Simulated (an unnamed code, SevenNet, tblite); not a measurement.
**Rock-salt AgBr, elastic constant C12**

Reference value: 34.1 GPa (measured, 195 K, no zero-point or thermal correction; as tabulated in Jochym and Parlinski (2001), arXiv:1301.6254).

```json
[
 {"level (code)": "GFN2-xTB (tblite)", "value (GPa)": "31.4", "cell (Å³/atom)": "24.28", "difference (%)": "-7.9"},
 {"level (code)": "SevenNet-0 (SevenNet)", "value (GPa)": "42.2", "cell (Å³/atom)": "25.08", "difference (%)": "+24"},
 {"level (code)": "LDA (unnamed code)", "value (GPa)": "46.8", "cell (Å³/atom)": "21.76", "difference (%)": "+37"},
 {"level (code)": "PBE (unnamed code)", "value (GPa)": "31.8", "cell (Å³/atom)": "24.91", "difference (%)": "-6.7"},
 {"level (code)": "PBEsol (unnamed code)", "value (GPa)": "39.6", "cell (Å³/atom)": "22.84", "difference (%)": "+16.1"},
 {"level (code)": "HSE06 (unnamed code)", "value (GPa)": "31.1", "cell (Å³/atom)": "24.78", "difference (%)": "-8.8"},
 {"level (code)": "PBE0 (unnamed code)", "value (GPa)": "31.7", "cell (Å³/atom)": "24.71", "difference (%)": "-7.0"}
]
```

The reference is not for a static lattice or low temperature, so close values are not ranked against it. Off by more than 25 % (a bound picked here): LDA (+37 %).

The reference has no zero-point or thermal correction, while the calculations are for a static lattice, so the differences are not the levels' errors alone.  GFN2-xTB: the method was fitted mainly to molecules. GFN2-xTB: the run uses a supercell at the zone centre in place of a k mesh. Each level is taken at its own relaxed cell. K meshes differ between the levels. The unnamed code's density-functional and Hartree–Fock values are scalar-relativistic unless marked +SOC, with PAW data made under PBE.

Machine-learned potentials (SevenNet-0) are trained on DFT data, which may include these solids.

Differences are worked out from the printed values.

The unnamed code is a quantum-chemistry and plane-wave program.
